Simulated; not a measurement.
# H₂Cl (doublet): r2SCANh, wB97M-V, B2PLYP over a scan of the distance Cl1–H2 along a hydrogen transfer, cc-pVDZ, part 2 of 3

Gaussian basis; cc-pVDZ, all electrons in the functionals, frozen cores in the correlation of double hybrids and RPA.

### Step 12. wB97M-V, 1.279 Å

in.yaml

```yaml
crystal:
  periodic: [false, false, false]
  atoms:
    - {symbol: Cl, position_ang: [0.000000, 0.000000, -1.197600]}
    - {symbol: H, position_ang: [0.000000, 0.000000, 0.081200]}
    - {symbol: H, position_ang: [0.000000, 0.000000, 1.116400]}
basis:
  gaussian: {orbitals: cc-pVDZ}
magnetization: {spin_polarized: true, initial_magnetization: 1}
hamiltonian: {xc: {name: wB97M-V}}
output: {orbitals: {seedname: orbitals}}
```

Started as:

```sh
$ dft run in.yaml --threads 1 --pin off --events-out ev --progress --plain --max-ram 3968MiB --backend cpu
```

The program printed, shortened:

```text
Functional definition: wB97M-V
  name "wB97M-V"
  cite "Mardirossian & Head-Gordon, J. Chem. Phys. 144, 214110 (2016) doi:10.1063/1.4952647"
  cite "Becke, J. Chem. Phys. 107, 8554 (1997) doi:10.1063/1.475007"
  cite "Vydrov & Van Voorhis, J. Chem. Phys. 133, 244103 (2010) doi:10.1063/1.3521275"
  # Of w^i u^j: cxij and so on, Table III.
[...]
  gx(w, u) = 1 - cx + cx01*u + cx10*w
[...]
282 factors; integrals over basis functions are off by at most 1.1e-3 eV
81 factors; integrals over basis functions are off by at most 3.0e-5 eV
[...]
mean field -12551.41428224 eV, -461.2559672182 hartree, gradient 1.2e-5 eV, S^2 0.753459; 0 other end points of the search recorded, 0 dependent functions left out
reference -12551.41430432 eV, -461.2559680298 hartree; 10, 9 occupied and 18, 19 virtual orbitals, 282 factors
Total energy: -12551.41430432 eV, -461.2559680298 hartree
```

It took 1.4 s on 1 thread of AMD EPYC 7R13, shared host.

From the report: ⟨S²⟩ of the determinant 0.753 (pure doublet: 0.75).

### Step 13. wB97M-V, 1.320 Å

in.yaml

```yaml
crystal:
  periodic: [false, false, false]
  atoms:
    - {symbol: Cl, position_ang: [0.000000, 0.000000, -1.211333]}
    - {symbol: H, position_ang: [0.000000, 0.000000, 0.108667]}
    - {symbol: H, position_ang: [0.000000, 0.000000, 1.102667]}
basis:
  gaussian: {orbitals: cc-pVDZ}
magnetization: {spin_polarized: true, initial_magnetization: 1}
hamiltonian: {xc: {name: wB97M-V}}
output: {forces: true, orbitals: {seedname: orbitals}}
```

Same command.

The program printed:

```text
Functional definition: wB97M-V
  name "wB97M-V"
  cite "Mardirossian & Head-Gordon, J. Chem. Phys. 144, 214110 (2016) doi:10.1063/1.4952647"
  cite "Becke, J. Chem. Phys. 107, 8554 (1997) doi:10.1063/1.475007"
  cite "Vydrov & Van Voorhis, J. Chem. Phys. 133, 244103 (2010) doi:10.1063/1.3521275"
  # Of w^i u^j: cxij and so on, Table III.
  parameter omega = 0.3/bohr
  parameter cx = 0.15
  parameter cx01 = 1.007
  parameter cx10 = 0.259
  parameter css00 = 0.443
  parameter css04 = -1.437
  parameter css10 = -4.535
  parameter css20 = -3.390
  parameter css43 = 4.278
  parameter cos00 = 1.000
  parameter cos10 = 1.358
  parameter cos20 = 2.924
  parameter cos21 = -8.812
  parameter cos60 = -1.390
  parameter cos61 = 9.142
  parameter b = 6.0
  parameter c = 0.01
  gx(w, u) = 1 - cx + cx01*u + cx10*w
  gss(w, u) = css00 + css04*u^4 + css10*w + css20*w^2 + css43*w^4*u^3
  gos(w, u) = cos00 + cos10*w + (cos20 + cos21*u)*w^2 + (cos60 + cos61*u)*w^6
  exchange = spin_sum(e_x_unif_sr(omega)*gx(b97_w, b97_u_x)) + cx*exact_x_sr(omega) + exact_x_lr(omega)
  correlation = spin_sum(e_c_pw_mod_same_spin*gss(b97_w, b97_u_same))
      + integral(e_c_pw_mod_opposite_spin*gos(b97_w_opposite, b97_u_opposite)) + vv10(b, c)
282 factors; integrals over basis functions are off by at most 1.2e-3 eV
81 factors; integrals over basis functions are off by at most 3.1e-5 eV
mean field evaluation 1: about -12551.0932 eV, gradient 6.6e0 eV
mean field evaluation 2: about -12551.3756 eV, gradient 3.4e0 eV
mean field evaluation 4: about -12551.4526 eV, gradient 2.1e-1 eV
mean field evaluation 8: about -12551.4847 eV, gradient 4.2e-2 eV
mean field evaluation 16: about -12551.4847 eV, gradient 1.2e-5 eV
mean field -12551.48470267 eV, -461.2585551212 hartree, gradient 1.2e-5 eV, S^2 0.754288; 0 other end points of the search recorded, 0 dependent functions left out
the calculation of the forces begins
reference -12551.48472477 eV, -461.2585559335 hartree; 10, 9 occupied and 18, 19 virtual orbitals, 282 factors
Total energy: -12551.48472477 eV, -461.2585559335 hartree
Atom 0 at     0.000000     0.000000    -1.211333 Å, force     0.000000    -0.000000    -2.331845 eV/Å
Atom 1 at     0.000000     0.000000     0.108667 Å, force    -0.000000     0.000000     1.367350 eV/Å
Atom 2 at     0.000000     0.000000     1.102667 Å, force    -0.000000     0.000000     0.964495 eV/Å
Dipole moment:    -0.000000    -0.000000     0.295151 e Å
```

It took 1.6 s on 1 thread of AMD EPYC 7R13, shared host.

From the report: ⟨S²⟩ of the determinant 0.754 (pure doublet: 0.75).

From 1.279 Å: -1.6 kcal/mol.

### Step 14. wB97M-V, 1.362 Å

in.yaml

```yaml
crystal:
  periodic: [false, false, false]
  atoms:
    - {symbol: Cl, position_ang: [0.000000, 0.000000, -1.225333]}
    - {symbol: H, position_ang: [0.000000, 0.000000, 0.136667]}
    - {symbol: H, position_ang: [0.000000, 0.000000, 1.088667]}
basis:
  gaussian: {orbitals: cc-pVDZ}
magnetization: {spin_polarized: true, initial_magnetization: 1}
hamiltonian: {xc: {name: wB97M-V}}
output: {orbitals: {seedname: orbitals}}
```

Same command.

The program printed, shortened:

```text
Functional definition: wB97M-V
  name "wB97M-V"
  cite "Mardirossian & Head-Gordon, J. Chem. Phys. 144, 214110 (2016) doi:10.1063/1.4952647"
  cite "Becke, J. Chem. Phys. 107, 8554 (1997) doi:10.1063/1.475007"
  cite "Vydrov & Van Voorhis, J. Chem. Phys. 133, 244103 (2010) doi:10.1063/1.3521275"
  # Of w^i u^j: cxij and so on, Table III.
[...]
  gx(w, u) = 1 - cx + cx01*u + cx10*w
[...]
280 factors; integrals over basis functions are off by at most 1.4e-3 eV
81 factors; integrals over basis functions are off by at most 3.3e-5 eV
[...]
mean field -12551.53142593 eV, -461.2602721692 hartree, gradient 7.5e-5 eV, S^2 0.755041; 0 other end points of the search recorded, 0 dependent functions left out
reference -12551.53144805 eV, -461.2602729821 hartree; 10, 9 occupied and 18, 19 virtual orbitals, 280 factors
Total energy: -12551.53144805 eV, -461.2602729821 hartree
```

It took 1.5 s on 1 thread of AMD EPYC 7R13, shared host.

From the report: ⟨S²⟩ of the determinant 0.755 (pure doublet: 0.75).

From 1.279 Å: -2.7 kcal/mol.

### Step 15. wB97M-V, 1.403 Å

in.yaml

```yaml
crystal:
  periodic: [false, false, false]
  atoms:
    - {symbol: Cl, position_ang: [0.000000, 0.000000, -1.239000]}
    - {symbol: H, position_ang: [0.000000, 0.000000, 0.164000]}
    - {symbol: H, position_ang: [0.000000, 0.000000, 1.075000]}
basis:
  gaussian: {orbitals: cc-pVDZ}
magnetization: {spin_polarized: true, initial_magnetization: 1}
hamiltonian: {xc: {name: wB97M-V}}
output: {orbitals: {seedname: orbitals}}
```

Launched as before.

The program printed, shortened:

```text
Functional definition: wB97M-V
  name "wB97M-V"
  cite "Mardirossian & Head-Gordon, J. Chem. Phys. 144, 214110 (2016) doi:10.1063/1.4952647"
  cite "Becke, J. Chem. Phys. 107, 8554 (1997) doi:10.1063/1.475007"
  cite "Vydrov & Van Voorhis, J. Chem. Phys. 133, 244103 (2010) doi:10.1063/1.3521275"
  # Of w^i u^j: cxij and so on, Table III.
[...]
  gx(w, u) = 1 - cx + cx01*u + cx10*w
[...]
280 factors; integrals over basis functions are off by at most 1.5e-3 eV
81 factors; integrals over basis functions are off by at most 3.4e-5 eV
[...]
mean field -12551.56165319 eV, -461.2613830007 hartree, gradient 1.7e-5 eV, S^2 0.755533; 0 other end points of the search recorded, 0 dependent functions left out
reference -12551.56167531 eV, -461.2613838136 hartree; 10, 9 occupied and 18, 19 virtual orbitals, 280 factors
Total energy: -12551.56167531 eV, -461.2613838136 hartree
```

Run time: 1.4 s. Hardware: 1 thread of AMD EPYC 7R13, shared host.

From the report: ⟨S²⟩ of the determinant 0.756 (pure doublet: 0.75).

From 1.279 Å: -3.4 kcal/mol.

### Step 16. wB97M-V, 1.445 Å

in.yaml

```yaml
crystal:
  periodic: [false, false, false]
  atoms:
    - {symbol: Cl, position_ang: [0.000000, 0.000000, -1.253000]}
    - {symbol: H, position_ang: [0.000000, 0.000000, 0.192000]}
    - {symbol: H, position_ang: [0.000000, 0.000000, 1.061000]}
basis:
  gaussian: {orbitals: cc-pVDZ}
magnetization: {spin_polarized: true, initial_magnetization: 1}
hamiltonian: {xc: {name: wB97M-V}}
output: {orbitals: {seedname: orbitals}}
```

Same command.

The program printed, shortened:

```text
Functional definition: wB97M-V
  name "wB97M-V"
  cite "Mardirossian & Head-Gordon, J. Chem. Phys. 144, 214110 (2016) doi:10.1063/1.4952647"
  cite "Becke, J. Chem. Phys. 107, 8554 (1997) doi:10.1063/1.475007"
  cite "Vydrov & Van Voorhis, J. Chem. Phys. 133, 244103 (2010) doi:10.1063/1.3521275"
  # Of w^i u^j: cxij and so on, Table III.
[...]
  gx(w, u) = 1 - cx + cx01*u + cx10*w
[...]
280 factors; integrals over basis functions are off by at most 1.3e-3 eV
81 factors; integrals over basis functions are off by at most 3.4e-5 eV
[...]
mean field -12551.58104766 eV, -461.2620957343 hartree, gradient 1.8e-5 eV, S^2 0.755677; 0 other end points of the search recorded, 0 dependent functions left out
reference -12551.58106977 eV, -461.2620965467 hartree; 10, 9 occupied and 18, 19 virtual orbitals, 280 factors
Total energy: -12551.58106977 eV, -461.2620965467 hartree
```

Run time: 1.4 s. Hardware: 1 thread of AMD EPYC 7R13, shared host.

From the report: ⟨S²⟩ of the determinant 0.756 (pure doublet: 0.75).

From 1.279 Å: -3.8 kcal/mol.

### Step 17. wB97M-V, 1.486 Å

in.yaml

```yaml
crystal:
  periodic: [false, false, false]
  atoms:
    - {symbol: Cl, position_ang: [0.000000, 0.000000, -1.266667]}
    - {symbol: H, position_ang: [0.000000, 0.000000, 0.219333]}
    - {symbol: H, position_ang: [0.000000, 0.000000, 1.047333]}
basis:
  gaussian: {orbitals: cc-pVDZ}
magnetization: {spin_polarized: true, initial_magnetization: 1}
hamiltonian: {xc: {name: wB97M-V}}
output: {orbitals: {seedname: orbitals}}
```

Launched as before.

The program printed, shortened:

```text
Functional definition: wB97M-V
  name "wB97M-V"
  cite "Mardirossian & Head-Gordon, J. Chem. Phys. 144, 214110 (2016) doi:10.1063/1.4952647"
  cite "Becke, J. Chem. Phys. 107, 8554 (1997) doi:10.1063/1.475007"
  cite "Vydrov & Van Voorhis, J. Chem. Phys. 133, 244103 (2010) doi:10.1063/1.3521275"
  # Of w^i u^j: cxij and so on, Table III.
[...]
  gx(w, u) = 1 - cx + cx01*u + cx10*w
[...]
280 factors; integrals over basis functions are off by at most 1.1e-3 eV
81 factors; integrals over basis functions are off by at most 3.5e-5 eV
[...]
mean field -12551.58744459 eV, -461.2623308171 hartree, gradient 1.8e-5 eV, S^2 0.755447; 0 other end points of the search recorded, 0 dependent functions left out
reference -12551.58746666 eV, -461.2623316283 hartree; 10, 9 occupied and 18, 19 virtual orbitals, 280 factors
Total energy: -12551.58746666 eV, -461.2623316283 hartree
```

It took 1.4 s on 1 thread of AMD EPYC 7R13, shared host.

From the report: ⟨S²⟩ of the determinant 0.755 (pure doublet: 0.75).

From 1.279 Å: -4.0 kcal/mol.

### Step 18. wB97M-V, 1.528 Å

in.yaml

```yaml
crystal:
  periodic: [false, false, false]
  atoms:
    - {symbol: Cl, position_ang: [0.000000, 0.000000, -1.280667]}
    - {symbol: H, position_ang: [0.000000, 0.000000, 0.247333]}
    - {symbol: H, position_ang: [0.000000, 0.000000, 1.033333]}
basis:
  gaussian: {orbitals: cc-pVDZ}
magnetization: {spin_polarized: true, initial_magnetization: 1}
hamiltonian: {xc: {name: wB97M-V}}
output: {forces: true, orbitals: {seedname: orbitals}}
```

Launched as before.

The program printed:

```text
Functional definition: wB97M-V
  name "wB97M-V"
  cite "Mardirossian & Head-Gordon, J. Chem. Phys. 144, 214110 (2016) doi:10.1063/1.4952647"
  cite "Becke, J. Chem. Phys. 107, 8554 (1997) doi:10.1063/1.475007"
  cite "Vydrov & Van Voorhis, J. Chem. Phys. 133, 244103 (2010) doi:10.1063/1.3521275"
  # Of w^i u^j: cxij and so on, Table III.
  parameter omega = 0.3/bohr
  parameter cx = 0.15
  parameter cx01 = 1.007
  parameter cx10 = 0.259
  parameter css00 = 0.443
  parameter css04 = -1.437
  parameter css10 = -4.535
  parameter css20 = -3.390
  parameter css43 = 4.278
  parameter cos00 = 1.000
  parameter cos10 = 1.358
  parameter cos20 = 2.924
  parameter cos21 = -8.812
  parameter cos60 = -1.390
  parameter cos61 = 9.142
  parameter b = 6.0
  parameter c = 0.01
  gx(w, u) = 1 - cx + cx01*u + cx10*w
  gss(w, u) = css00 + css04*u^4 + css10*w + css20*w^2 + css43*w^4*u^3
  gos(w, u) = cos00 + cos10*w + (cos20 + cos21*u)*w^2 + (cos60 + cos61*u)*w^6
  exchange = spin_sum(e_x_unif_sr(omega)*gx(b97_w, b97_u_x)) + cx*exact_x_sr(omega) + exact_x_lr(omega)
  correlation = spin_sum(e_c_pw_mod_same_spin*gss(b97_w, b97_u_same))
      + integral(e_c_pw_mod_opposite_spin*gos(b97_w_opposite, b97_u_opposite)) + vv10(b, c)
280 factors; integrals over basis functions are off by at most 1.1e-3 eV
82 factors; integrals over basis functions are off by at most 3.6e-5 eV
mean field evaluation 1: about -12551.3090 eV, gradient 5.3e0 eV
mean field evaluation 2: about -12551.4996 eV, gradient 2.7e0 eV
mean field evaluation 4: about -12551.5383 eV, gradient 5.0e-1 eV
mean field evaluation 8: about -12551.5744 eV, gradient 2.3e-2 eV
mean field evaluation 16: about -12550.6781 eV, gradient 4.4e0 eV
mean field -12551.57439266 eV, -461.2618511677 hartree, gradient 8.8e-5 eV, S^2 0.754914; 1 other end points of the search recorded, 0 dependent functions left out
the calculation of the forces begins
reference -12551.57441471 eV, -461.2618519777 hartree; 10, 9 occupied and 18, 19 virtual orbitals, 280 factors
Total energy: -12551.57441471 eV, -461.2618519777 hartree
Atom 0 at     0.000000     0.000000    -1.280667 Å, force     0.000000    -0.000000    -1.231521 eV/Å
Atom 1 at     0.000000     0.000000     0.247333 Å, force     0.000000     0.000000    -0.633518 eV/Å
Atom 2 at     0.000000     0.000000     1.033333 Å, force    -0.000000    -0.000000     1.865040 eV/Å
Dipole moment:    -0.000000    -0.000000     0.261467 e Å
```

It took 1.6 s on 1 thread of AMD EPYC 7R13, shared host.

From the report: ⟨S²⟩ of the determinant 0.755 (pure doublet: 0.75).

From 1.279 Å: -3.7 kcal/mol.

### Step 19. wB97M-V, 1.569 Å

in.yaml

```yaml
crystal:
  periodic: [false, false, false]
  atoms:
    - {symbol: Cl, position_ang: [0.000000, 0.000000, -1.294333]}
    - {symbol: H, position_ang: [0.000000, 0.000000, 0.274667]}
    - {symbol: H, position_ang: [0.000000, 0.000000, 1.019667]}
basis:
  gaussian: {orbitals: cc-pVDZ}
magnetization: {spin_polarized: true, initial_magnetization: 1}
hamiltonian: {xc: {name: wB97M-V}}
output: {orbitals: {seedname: orbitals}}
```

Launched as before.

The program printed, shortened:

```text
Functional definition: wB97M-V
  name "wB97M-V"
  cite "Mardirossian & Head-Gordon, J. Chem. Phys. 144, 214110 (2016) doi:10.1063/1.4952647"
  cite "Becke, J. Chem. Phys. 107, 8554 (1997) doi:10.1063/1.475007"
  cite "Vydrov & Van Voorhis, J. Chem. Phys. 133, 244103 (2010) doi:10.1063/1.3521275"
  # Of w^i u^j: cxij and so on, Table III.
[...]
  gx(w, u) = 1 - cx + cx01*u + cx10*w
[...]
280 factors; integrals over basis functions are off by at most 1.2e-3 eV
82 factors; integrals over basis functions are off by at most 3.7e-5 eV
[...]
mean field -12551.53077709 eV, -461.2602483250 hartree, gradient 3.2e-5 eV, S^2 0.754240; 1 other end points of the search recorded, 0 dependent functions left out
reference -12551.53079911 eV, -461.2602491343 hartree; 10, 9 occupied and 18, 19 virtual orbitals, 280 factors
Total energy: -12551.53079911 eV, -461.2602491343 hartree
```

It took 1.5 s on 1 thread of AMD EPYC 7R13, shared host.

From the report: ⟨S²⟩ of the determinant 0.754 (pure doublet: 0.75).

From 1.279 Å: -2.7 kcal/mol.

### Step 20. B2PLYP, 1.189 Å

in.yaml

```yaml
crystal:
  periodic: [false, false, false]
  atoms:
    - {symbol: Cl, position_ang: [0.000000, 0.000000, -1.167667]}
    - {symbol: H, position_ang: [0.000000, 0.000000, 0.021333]}
    - {symbol: H, position_ang: [0.000000, 0.000000, 1.146333]}
basis:
  gaussian: {orbitals: cc-pVDZ}
magnetization: {spin_polarized: true, initial_magnetization: 1}
hamiltonian: {xc: {name: B2PLYP}}
correlation: {electrons: outside_noble_gas}
```

Launched as before.

The program printed, shortened:

```text
Functional definition: B2PLYP
  name "B2PLYP"
  cite "Grimme, J. Chem. Phys. 124, 034108 (2006) doi:10.1063/1.2148954"
  cite "Becke, Phys. Rev. A 38, 3098 (1988) doi:10.1103/PhysRevA.38.3098"
  cite "Lee, Yang & Parr, Phys. Rev. B 37, 785 (1988) doi:10.1103/PhysRevB.37.785"
[...]
282 factors; integrals over basis functions are off by at most 9.8e-4 eV
[...]
mean field -12546.72658199 eV, -461.0836974112 hartree, gradient 2.3e-6 eV, S^2 0.754222; 0 other end points of the search recorded, 0 dependent functions left out
5 core orbitals not correlated: weight in the atoms' cores, before any rotation towards them, 1.000 or more for the frozen orbitals, at most 0.000 for the correlated occupied ones
reference -12546.72668487 eV, -461.0837011922 hartree; 5, 4 occupied and 18, 19 virtual orbitals, 282 factors
second order -4.98901349 eV of doubles, -0.00000000 eV of singles
Total energy: -12548.07371851 eV, -461.1332037656 hartree
```

It took 0.42 s on 1 thread of AMD EPYC 7R13, shared host.

From the report: ⟨S²⟩ of the determinant 0.754 (pure doublet: 0.75).

### Step 21. B2PLYP, 1.279 Å

in.yaml

```yaml
crystal:
  periodic: [false, false, false]
  atoms:
    - {symbol: Cl, position_ang: [0.000000, 0.000000, -1.197600]}
    - {symbol: H, position_ang: [0.000000, 0.000000, 0.081200]}
    - {symbol: H, position_ang: [0.000000, 0.000000, 1.116400]}
basis:
  gaussian: {orbitals: cc-pVDZ}
magnetization: {spin_polarized: true, initial_magnetization: 1}
hamiltonian: {xc: {name: B2PLYP}}
correlation: {electrons: outside_noble_gas}
```

Launched as before.

The program printed, shortened:

```text
Functional definition: B2PLYP
  name "B2PLYP"
  cite "Grimme, J. Chem. Phys. 124, 034108 (2006) doi:10.1063/1.2148954"
  cite "Becke, Phys. Rev. A 38, 3098 (1988) doi:10.1103/PhysRevA.38.3098"
  cite "Lee, Yang & Parr, Phys. Rev. B 37, 785 (1988) doi:10.1103/PhysRevB.37.785"
[...]
282 factors; integrals over basis functions are off by at most 1.1e-3 eV
[...]
mean field -12547.00558200 eV, -461.0939504728 hartree, gradient 4.0e-6 eV, S^2 0.758036; 0 other end points of the search recorded, 0 dependent functions left out
5 core orbitals not correlated: weight in the atoms' cores, before any rotation towards them, 1.000 or more for the frozen orbitals, at most 0.000 for the correlated occupied ones
reference -12547.00568224 eV, -461.0939541564 hartree; 5, 4 occupied and 18, 19 virtual orbitals, 282 factors
second order -5.06941502 eV of doubles, -0.00000000 eV of singles
Total energy: -12548.37442430 eV, -461.1442544992 hartree
```

It took 0.49 s on 1 thread of AMD EPYC 7R13, shared host.

From the report: ⟨S²⟩ of the determinant 0.758 (pure doublet: 0.75).

(Continued in part 3 of 3.)
